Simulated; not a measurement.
**Al2H4O: one molecule under many settings**

How do the results and run time of Al2H4O respond when the settings are drawn wide?

The runs use an electronic-structure code, Gaussian basis; the settings change from run to run.

2 further runs of the same task are left out: 2 that didn't finish.

### Step 1. The geometry

The geometry comes from an earlier relaxation with PBE0-D4 in a triple-zeta def2 set; it is a stationary point, not always the lowest conformer.

SMILES `[AlH2][O][AlH2]`, 7 atoms, charge 0, spin multiplicity 1.

Atoms are counted from 1 here; the program's logs count them from 0.

Bond lengths: Al1–O2 1.682 Å, Al1–H4 1.582 Å, Al1–H5 1.582 Å, O2–Al3 1.682 Å, Al3–H6 1.582 Å, Al3–H7 1.582 Å. Angles: O2–Al1–H4 118.4°, O2–Al1–H5 118.4°, H4–Al1–H5 123.2°, Al1–O2–Al3 179.7°, O2–Al3–H6 118.4°, O2–Al3–H7 118.4°, H6–Al3–H7 123.2°.

### Step 2. B3LYP5/6-31G*

Options: a grid of angular degree 11.

in.yaml

```yaml
crystal:
  periodic: [false, false, false]
  atoms:
    - {symbol: Al, position_ang: [-1.433725, 0.281979, -0.819936]}
    - {symbol: O, position_ang: [0.009263, -0.005481, -0.005915]}
    - {symbol: Al, position_ang: [1.451362, -0.300315, 0.807043]}
    - {symbol: H, position_ang: [-1.371799, 0.981867, -2.237497]}
    - {symbol: H, position_ang: [-2.787314, -0.160937, -0.130883]}
    - {symbol: H, position_ang: [1.995163, 0.804389, 1.800544]}
    - {symbol: H, position_ang: [2.198351, -1.669400, 0.540945]}
basis:
  gaussian: {orbitals: "6-31G*", final_grid: {core_spheres: 5, valence_spheres: 4, degree: 11}}
hamiltonian: {xc: {name: B3LYP5}}
```

Launch:

```bash
dft run in.yaml --threads 4 --pin off --events-out ev --progress --plain --max-ram 10444MiB
```

Log:

```text
Functional definition: B3LYP5
  name "B3LYP5"
  cite "Stephens, Devlin, Chabalowski & Frisch, J. Phys. Chem. 98, 11623 (1994) doi:10.1021/j100096a001"
  cite "Becke, Phys. Rev. A 38, 3098 (1988) doi:10.1103/PhysRevA.38.3098"
  cite "Lee, Yang & Parr, Phys. Rev. B 37, 785 (1988) doi:10.1103/PhysRevB.37.785"
  cite "Vosko, Wilk & Nusair, Can. J. Phys. 58, 1200 (1980) doi:10.1139/p80-159"
  parameter a0 = 0.2
  parameter ax = 0.72
  parameter ac = 0.81
  exchange = (1 - a0 - ax)*slater_x + ax*b88_x + a0*exact_x
  correlation = (1 - ac)*vwn5_c + ac*lyp_c
583 factors; integrals over basis functions are off by at most 7.3e-4 eV
mean field evaluation 1: about -15297.3257 eV, gradient 6.3e1 eV
mean field evaluation 2: about -15246.2573 eV, gradient 1.6e2 eV
mean field evaluation 4: about -15304.4659 eV, gradient 2.1e0 eV
mean field evaluation 8: about -15304.5656 eV, gradient 9.1e-2 eV
mean field -15304.56564365 eV, -562.4324135970 hartree, gradient 4.8e-5 eV, S^2 0.000000; 0 other end points of the search recorded, 0 dependent functions left out
reference -15304.56582552 eV, -562.4324202804 hartree; 19, 19 occupied and 42, 42 virtual orbitals, 583 factors
Total energy: -15304.56582552 eV, -562.4324202804 hartree
```

Wall time 0.3 s (4 threads of Arm Neoverse V1, shared host).

### Step 3. r2SCAN0/cc-pVTZ

in.yaml: that of step 2 with these lines changed.

```diff
@@ -11,3 +11,4 @@
 basis:
-  gaussian: {orbitals: "6-31G*", final_grid: {core_spheres: 5, valence_spheres: 4, degree: 11}}
-hamiltonian: {xc: {name: B3LYP5}}
+  gaussian: {orbitals: cc-pVTZ}
+hamiltonian: {xc: {name: r2SCAN0}}
+output: {forces: true}
```

The command is unchanged.

Log (excerpt; [...] marks lines left out):

```text
Functional definition: r2SCAN0
  name "r2SCAN0"
  cite "Bursch, Neugebauer, Ehlert & Grimme, J. Chem. Phys. 156, 134105 (2022) doi:10.1063/5.0086040"
  cite "Furness, Kaplan, Ning, Perdew & Sun, J. Phys. Chem. Lett. 11, 8208 (2020) doi:10.1021/acs.jpclett.0c02405"
  cite "Furness, Kaplan, Ning, Perdew & Sun, J. Phys. Chem. Lett. 11, 9248 (2020) doi:10.1021/acs.jpclett.0c03077"
  parent r2scan
[...]
977 factors; their error is unknown
[...]
mean field -15306.41724015 eV, -562.5004585133 hartree, gradient 4.1e-5 eV, S^2 0.000000; 0 other end points of the search recorded, 0 dependent functions left out
[...]
reference -15306.41725357 eV, -562.5004590063 hartree; 19, 19 occupied and 135, 135 virtual orbitals, 977 factors
Total energy: -15306.41725357 eV, -562.5004590063 hartree
Atom 0 at    -1.433725     0.281979    -0.819936 Å, force    -0.075638     0.014988    -0.042514 eV/Å
Atom 1 at     0.009263    -0.005481    -0.005915 Å, force    -0.000032    -0.000372    -0.000069 eV/Å
Atom 2 at     1.451362    -0.300315     0.807043 Å, force     0.075604    -0.015543     0.042350 eV/Å
Atom 3 at    -1.371799     0.981867    -2.237497 Å, force    -0.008240    -0.028097     0.057727 eV/Å
Atom 4 at    -2.787314    -0.160937    -0.130883 Å, force     0.051857     0.019942    -0.032894 eV/Å
Atom 5 at     1.995163     0.804389     1.800544 Å, force    -0.017628    -0.047992    -0.039795 eV/Å
Atom 6 at     2.198351    -1.669400     0.540945 Å, force    -0.025924     0.057074     0.015195 eV/Å
Dipole moment:    -0.000002     0.000028     0.000012 e Å
```

Wall time 2.9 s (4 threads of Arm Neoverse V1, shared host).

Largest force 0.088 eV/Å, dipole 0.00 D.

### Step 4. BHLYP/cc-pVTZ-DK

in.yaml: that of step 3 with these lines changed.

```diff
@@ -11,4 +11,4 @@
 basis:
-  gaussian: {orbitals: cc-pVTZ}
-hamiltonian: {xc: {name: r2SCAN0}}
+  gaussian: {orbitals: cc-pVTZ-DK}
+hamiltonian: {xc: {name: BHLYP}}
 output: {forces: true}
```

Same command.

Log (excerpt; [...] marks lines left out):

```text
Functional definition: BHLYP
  name "BHLYP"
  cite "Becke, J. Chem. Phys. 98, 1372 (1993) doi:10.1063/1.464304"
  cite "Becke, Phys. Rev. A 38, 3098 (1988) doi:10.1103/PhysRevA.38.3098"
  cite "Lee, Yang & Parr, Phys. Rev. B 37, 785 (1988) doi:10.1103/PhysRevB.37.785"
[...]
1041 factors; their error is unknown
[...]
mean field -15334.03576725 eV, -563.5154206635 hartree, gradient 1.3e-5 eV, S^2 0.000000; 0 other end points of the search recorded, 0 dependent functions left out
[...]
reference -15334.03597118 eV, -563.5154281581 hartree; 19, 19 occupied and 135, 135 virtual orbitals, 1041 factors
Total energy: -15334.03597118 eV, -563.5154281581 hartree
Relativity: scalar
Atom 0 at    -1.433725     0.281979    -0.819936 Å, force    -0.051726     0.010363    -0.028983 eV/Å
Atom 1 at     0.009263    -0.005481    -0.005915 Å, force    -0.000133    -0.001178    -0.000186 eV/Å
Atom 2 at     1.451362    -0.300315     0.807043 Å, force     0.051747    -0.010561     0.028870 eV/Å
Atom 3 at    -1.371799     0.981867    -2.237497 Å, force    -0.023586    -0.082001     0.165115 eV/Å
Atom 4 at    -2.787314    -0.160937    -0.130883 Å, force     0.149595     0.057443    -0.093813 eV/Å
Atom 5 at     1.995163     0.804389     1.800544 Å, force    -0.050728    -0.138421    -0.113303 eV/Å
Atom 6 at     2.198351    -1.669400     0.540945 Å, force    -0.075168     0.164355     0.042301 eV/Å
Dipole moment:    -0.000009    -0.000038     0.000003 e Å
```

Wall time 1.6 s (4 threads of Arm Neoverse V1, shared host).

Largest force 0.186 eV/Å, dipole 0.00 D.

### Step 5. B2PLYP/cc-pVTZ-DK

This run has atoms shaken by 0.08 Å, the search for lower states set to off.

in.yaml

```yaml
crystal:
  periodic: [false, false, false]
  atoms:
    - {symbol: Al, position_ang: [-1.438481, 0.281964, -0.838689]}
    - {symbol: O, position_ang: [0.056147, 0.024647, 0.096886]}
    - {symbol: Al, position_ang: [1.405564, -0.359609, 0.838113]}
    - {symbol: H, position_ang: [-1.150736, 1.168764, -2.214847]}
    - {symbol: H, position_ang: [-2.605811, -0.122434, -0.182689]}
    - {symbol: H, position_ang: [1.875182, 0.688943, 1.961278]}
    - {symbol: H, position_ang: [2.100818, -1.687707, 0.443836]}
basis:
  gaussian: {orbitals: cc-pVTZ-DK}
hamiltonian: {xc: {name: B2PLYP}}
scf: {lower_state_search: off}
output: {forces: true}
```

Same command.

Log (excerpt; [...] marks lines left out):

```text
Functional definition: B2PLYP
  name "B2PLYP"
  cite "Grimme, J. Chem. Phys. 124, 034108 (2006) doi:10.1063/1.2148954"
  cite "Becke, Phys. Rev. A 38, 3098 (1988) doi:10.1103/PhysRevA.38.3098"
  cite "Lee, Yang & Parr, Phys. Rev. B 37, 785 (1988) doi:10.1103/PhysRevB.37.785"
[...]
913 factors; integrals over basis functions are off by at most 1.1e-3 eV
[...]
mean field -15322.91713306 eV, -563.1068183936 hartree, gradient 7.4e-6 eV, S^2 0.000000; 0 other end points of the search recorded, 0 dependent functions left out
11 core orbitals not correlated: weight in the atoms' cores, before any rotation towards them, 1.000 or more for the frozen orbitals, at most 0.000 for the correlated occupied ones
reference -15322.91732466 eV, -563.1068254348 hartree; 8, 8 occupied and 135, 135 virtual orbitals, 913 factors
second order -13.33287176 eV of doubles, -0.00000000 eV of singles
[...]
Total energy: -15326.51720003 eV, -563.2391184147 hartree
Relativity: scalar
Atom 0 at    -1.438481     0.281964    -0.838689 Å, force     4.841245     1.616001    -1.169544 eV/Å
Atom 1 at     0.056147     0.024647     0.096886 Å, force    -4.820425     0.996516    -2.865246 eV/Å
Atom 2 at     1.405564    -0.359609     0.838113 Å, force     2.963807    -0.217808     2.144173 eV/Å
Atom 3 at    -1.150736     1.168764    -2.214847 Å, force    -0.426994    -0.677225     0.755956 eV/Å
Atom 4 at    -2.605811    -0.122434    -0.182689 Å, force    -3.008802    -1.039486     1.330518 eV/Å
Atom 5 at     1.875182     0.688943     1.961278 Å, force     0.117073    -0.344268    -0.191245 eV/Å
Atom 6 at     2.100818    -1.687707     0.443836 Å, force     0.334095    -0.333730    -0.004611 eV/Å
Dipole moment:    -0.283632    -0.086116    -0.149014 e Å
Checks for a lower state left out: starts, cluster_reference, orbital_swaps, neighbouring_geometries, increment
```

It took 4.5 s on 4 threads of Arm Neoverse V1, shared host; peak memory 0.49 GiB.

Largest force 5.696 eV/Å, dipole 1.59 D.

### Step 6. wB97X-V/6-31G*

This run has atoms shaken by 0.15 Å, a point charge of 0.50 e beside it, relativity set to scalar.

in.yaml

```yaml
crystal:
  periodic: [false, false, false]
  atoms:
    - {symbol: Al, position_ang: [-1.449422, 0.182521, -0.894250]}
    - {symbol: O, position_ang: [-0.006687, -0.013704, -0.093379]}
    - {symbol: Al, position_ang: [1.619012, -0.418990, 1.160077]}
    - {symbol: H, position_ang: [-1.478265, 1.078876, -2.305130]}
    - {symbol: H, position_ang: [-2.875348, -0.156895, -0.277731]}
    - {symbol: H, position_ang: [2.244509, 0.978472, 1.770418]}
    - {symbol: H, position_ang: [2.082709, -1.464907, 0.726280]}
basis:
  gaussian: {orbitals: "6-31G*", point_charges: [{charge: 0.50, position_ang: [6.641, 0.500, 0.760]}]}
hamiltonian: {xc: {name: wB97X-V}, pseudopotentials: {relativity: scalar}}
```

The command is unchanged.

Log (excerpt; [...] marks lines left out):

```text
Functional definition: wB97X-V
  name "wB97X-V"
  cite "Mardirossian & Head-Gordon, Phys. Chem. Chem. Phys. 16, 9904 (2014) doi:10.1039/C3CP54374A"
  cite "Becke, J. Chem. Phys. 107, 8554 (1997) doi:10.1063/1.475007"
  cite "Vydrov & Van Voorhis, J. Chem. Phys. 133, 244103 (2010) doi:10.1063/1.3521275"
[...]
      + integral(e_c_pw_opposite_spin*poly(b97_u_opposite, cos0, cos1)) + vv10(b, c)
583 factors; integrals over basis functions are off by at most 7.9e-4 eV
191 factors; integrals over basis functions are off by at most 7.9e-6 eV
[...]
mean field -15323.91845894 eV, -563.1436164411 hartree, gradient 5.8e-5 eV, S^2 0.000000; 0 other end points of the search recorded, 0 dependent functions left out
reference -15323.91845621 eV, -563.1436163408 hartree; 19, 19 occupied and 42, 42 virtual orbitals, 583 factors
Total energy: -15323.91845621 eV, -563.1436163408 hartree
Relativity: scalar
```

It took 2.4 s on 4 threads of Arm Neoverse V1, shared host.

### Step 7. RPA/cc-pVTZ

Options: unrestricted orbitals, atoms shaken by 0.08 Å, correlated electrons set to outside_noble_gas.

in.yaml

```yaml
crystal:
  periodic: [false, false, false]
  atoms:
    - {symbol: Al, position_ang: [-1.409073, 0.333461, -0.799034]}
    - {symbol: O, position_ang: [0.061599, -0.044548, 0.044011]}
    - {symbol: Al, position_ang: [1.490846, -0.285158, 0.850101]}
    - {symbol: H, position_ang: [-1.426252, 1.088193, -2.330496]}
    - {symbol: H, position_ang: [-2.666416, -0.141569, -0.146931]}
    - {symbol: H, position_ang: [1.942725, 0.856925, 1.958775]}
    - {symbol: H, position_ang: [2.161765, -1.640066, 0.614168]}
basis:
  gaussian: {orbitals: cc-pVTZ}
magnetization: {spin_polarized: true, initial_magnetization: 0}
hamiltonian: {xc: {name: PBE}}
correlation: {method: rpa, electrons: outside_noble_gas}
```

The command is unchanged.

Log (excerpt; [...] marks lines left out):

```text
Functional definition: PBE
  name "PBE"
  cite "Perdew, Burke & Ernzerhof, Phys. Rev. Lett. 77, 3865 (1996) doi:10.1103/PhysRevLett.77.3865"
  parent pbe
[...]
913 factors; integrals over basis functions are off by at most 8.4e-4 eV
[...]
mean field -15299.07879711 eV, -562.2307757058 hartree, gradient 1.4e-6 eV, S^2 0.000000; 0 other end points of the search recorded, 0 dependent functions left out
11 core orbitals not correlated: weight in the atoms' cores, before any rotation towards them, 1.000 or more for the frozen orbitals, at most 0.000 for the correlated occupied ones
reference -15268.94920966 eV, -561.1235337895 hartree; 8, 8 occupied and 135, 135 virtual orbitals, 913 factors
Total energy: -15288.25054852 eV, -561.8328449098 hartree
```

Wall time 2.8 s (4 threads of Arm Neoverse V1, shared host); peak memory 0.38 GiB.

⟨S²⟩ 0.000.

### Step 8. wB97X-V/STO-3G

Options: coordinates scaled by 1.25.

in.yaml

```yaml
crystal:
  periodic: [false, false, false]
  atoms:
    - {symbol: Al, position_ang: [-1.792157, 0.352473, -1.024920]}
    - {symbol: O, position_ang: [0.011579, -0.006852, -0.007394]}
    - {symbol: Al, position_ang: [1.814203, -0.375394, 1.008804]}
    - {symbol: H, position_ang: [-1.714748, 1.227334, -2.796871]}
    - {symbol: H, position_ang: [-3.484143, -0.201172, -0.163604]}
    - {symbol: H, position_ang: [2.493953, 1.005486, 2.250680]}
    - {symbol: H, position_ang: [2.747938, -2.086750, 0.676182]}
basis:
  gaussian: {orbitals: STO-3G}
hamiltonian: {xc: {name: wB97X-V}}
```

Same command.

Log (excerpt; [...] marks lines left out):

```text
Functional definition: wB97X-V
  name "wB97X-V"
  cite "Mardirossian & Head-Gordon, Phys. Chem. Chem. Phys. 16, 9904 (2014) doi:10.1039/C3CP54374A"
  cite "Becke, J. Chem. Phys. 107, 8554 (1997) doi:10.1063/1.475007"
  cite "Vydrov & Van Voorhis, J. Chem. Phys. 133, 244103 (2010) doi:10.1063/1.3521275"
[...]
      + integral(e_c_pw_opposite_spin*poly(b97_u_opposite, cos0, cos1)) + vv10(b, c)
311 factors; integrals over basis functions are off by at most 2.2e-5 eV
148 factors; integrals over basis functions are off by at most 1.4e-6 eV
[...]
mean field -15105.63163503 eV, -555.1217236224 hartree, gradient 3.8e-5 eV, S^2 0.000000; 0 other end points of the search recorded, 0 dependent functions left out
reference -15105.63163358 eV, -555.1217235693 hartree; 19, 19 occupied and 8, 8 virtual orbitals, 311 factors
Total energy: -15105.63163358 eV, -555.1217235693 hartree
```

Wall time 1.1 s (4 threads of Arm Neoverse V1, shared host).

### Step 9. revPBE0/def2-mTZVPP

Set apart from the defaults: a point charge of -1.00 e beside it.

in.yaml

```yaml
crystal:
  periodic: [false, false, false]
  atoms:
    - {symbol: Al, position_ang: [-1.433725, 0.281979, -0.819936]}
    - {symbol: O, position_ang: [0.009263, -0.005481, -0.005915]}
    - {symbol: Al, position_ang: [1.451362, -0.300315, 0.807043]}
    - {symbol: H, position_ang: [-1.371799, 0.981867, -2.237497]}
    - {symbol: H, position_ang: [-2.787314, -0.160937, -0.130883]}
    - {symbol: H, position_ang: [1.995163, 0.804389, 1.800544]}
    - {symbol: H, position_ang: [2.198351, -1.669400, 0.540945]}
basis:
  gaussian: {orbitals: def2-mTZVPP, point_charges: [{charge: -1.00, position_ang: [6.554, 0.107, 0.044]}]}
hamiltonian: {xc: {name: revPBE0}}
```

The command is unchanged.

Log:

```text
Functional definition: revPBE0
  name "revPBE0"
  cite "Zhang & Yang, Phys. Rev. Lett. 80, 890 (1998) doi:10.1103/PhysRevLett.80.890"
  cite "Adamo & Barone, J. Chem. Phys. 110, 6158 (1999) doi:10.1063/1.478522"
  cite "Perdew, Burke & Ernzerhof, Phys. Rev. Lett. 77, 3865 (1996) doi:10.1103/PhysRevLett.77.3865"
  parameter a = 0.25
  parameter kappa = 1.245
  parameter beta = 0.06672455060314922
  exchange = (1 - a)*pbe_x(kappa = kappa, mu = beta*pi^2/3) + a*exact_x
  correlation = pbe_c(beta = beta)
885 factors; their error is unknown
mean field evaluation 1: about -15298.2767 eV, gradient 6.4e1 eV
mean field evaluation 2: about -15258.6878 eV, gradient 1.4e2 eV
mean field evaluation 4: about -15305.1431 eV, gradient 1.8e0 eV
mean field evaluation 8: about -15305.2535 eV, gradient 1.3e-2 eV
mean field -15305.25351924 eV, -562.4576925587 hartree, gradient 6.0e-5 eV, S^2 0.000000; 0 other end points of the search recorded, 0 dependent functions left out
reference -15305.25357013 eV, -562.4576944290 hartree; 19, 19 occupied and 69, 69 virtual orbitals, 885 factors
Total energy: -15305.25357013 eV, -562.4576944290 hartree
```

Wall time 0.61 s (4 threads of Arm Neoverse V1, shared host).

### Step 10. PBE0-DH/x2c-TZVPPall

This run has a point charge of 2.00 e beside it.

in.yaml: that of step 9 with these lines changed.

```diff
@@ -11,3 +11,4 @@
 basis:
-  gaussian: {orbitals: def2-mTZVPP, point_charges: [{charge: -1.00, position_ang: [6.554, 0.107, 0.044]}]}
-hamiltonian: {xc: {name: revPBE0}}
+  gaussian: {orbitals: x2c-TZVPPall, point_charges: [{charge: 2.00, position_ang: [5.981, -0.468, -0.910]}]}
+hamiltonian: {xc: {name: PBE0-DH}}
+output: {forces: true}
```

The command is unchanged.

Log (excerpt; [...] marks lines left out):

```text
Functional definition: PBE0-DH
  name "PBE0-DH"
  cite "Brémond & Adamo, J. Chem. Phys. 135, 024106 (2011) doi:10.1063/1.3604569"
  cite "Perdew, Burke & Ernzerhof, Phys. Rev. Lett. 77, 3865 (1996) doi:10.1103/PhysRevLett.77.3865"
[...]
984 factors; integrals over basis functions are off by at most 9.6e-4 eV
[...]
mean field -15323.42967036 eV, -563.1256537919 hartree, gradient 3.3e-6 eV, S^2 0.000000; 0 other end points of the search recorded, 0 dependent functions left out
11 core orbitals not correlated: weight in the atoms' cores, before any rotation towards them, 1.000 or more for the frozen orbitals, at most 0.000 for the correlated occupied ones
reference -15323.42969739 eV, -563.1256547854 hartree; 8, 8 occupied and 152, 152 virtual orbitals, 984 factors
second order -13.43003544 eV of doubles, -0.00000000 eV of singles
[...]
Total energy: -15325.10845182 eV, -563.1873478727 hartree
Relativity: scalar
Atom 0 at    -1.433725     0.281979    -0.819936 Å, force    -0.927936     0.125389    -0.240175 eV/Å
Atom 1 at     0.009263    -0.005481    -0.005915 Å, force     1.359546    -0.289667     0.408993 eV/Å
Atom 2 at     1.451362    -0.300315     0.807043 Å, force    -1.646465     0.369947     0.093152 eV/Å
Atom 3 at    -1.371799     0.981867    -2.237497 Å, force     0.182486    -0.076659     0.132004 eV/Å
Atom 4 at    -2.787314    -0.160937    -0.130883 Å, force     0.257081     0.023166    -0.037558 eV/Å
Atom 5 at     1.995163     0.804389     1.800544 Å, force     0.357378    -0.112575    -0.202228 eV/Å
Atom 6 at     2.198351    -1.669400     0.540945 Å, force     0.568300     0.042649    -0.261342 eV/Å
Dipole moment:    -0.496515     0.043277     0.077648 e Å
```

It took 5.5 s on 4 threads of Arm Neoverse V1, shared host; peak memory 0.53 GiB.

Largest force 1.690 eV/Å, dipole 2.42 D.

### Step 11. The runs in one table

| level | charge | multiplicity | geometry | functions | energy (eV) | time |
| --- | --- | --- | --- | --- | --- | --- |
| B3LYP5/6-31G* | 0 | 1 | relaxed | 61 | -15304.566 | 0.3 s |
| r2SCAN0/cc-pVTZ | 0 | 1 | relaxed | 154 | -15306.417 | 2.9 s |
| BHLYP/cc-pVTZ-DK | 0 | 1 | relaxed | 154 | -15334.036 | 1.6 s |
| B2PLYP/cc-pVTZ-DK | 0 | 1 | shaken | 154 | -15326.517 | 4.5 s |
| wB97X-V/6-31G* | 0 | 1 | shaken, point charge | 61 | -15323.918 | 2.4 s |
| RPA/cc-pVTZ | 0 | 1 | shaken | 154 | -15288.251 | 2.8 s |
| wB97X-V/STO-3G | 0 | 1 | scaled | 27 | -15105.632 | 1.1 s |
| revPBE0/def2-mTZVPP | 0 | 1 | relaxed, point charge | 88 | -15305.254 | 0.61 s |
| PBE0-DH/x2c-TZVPPall | 0 | 1 | relaxed, point charge | 171 | -15325.108 | 5.5 s |

### Step 12. What came out

| quantity | value |
| --- | --- |
| runs | 9 |
| quickest | B3LYP5/6-31G*, 0.3 s |
| slowest | PBE0-DH/x2c-TZVPPall, 5.5 s |
| spread of total energies, same state and geometry | 29.5 eV |
| dipole, same state and geometry | 0.00 to 0.00 D |

In words: Run time spans a factor of 18, from B3LYP5/6-31G* to PBE0-DH/x2c-TZVPPall. The jobs differ in tasks and options as well as level. Total energies at one charge and spin differ by 29 eV between levels, so only differences within one level mean anything. Some of these runs are scalar-relativistic and others not, which shifts the totals of all-electron atoms past neon by eV; core potentials, where a basis has them, take the core out of the total altogether. At the PBE0-D4/def2-TZVP geometry and in the same state, runs without warnings or point charges leave forces up to 0.19 eV/Å (BHLYP/cc-pVTZ-DK), against 5.7 eV/Å where the atoms were moved.
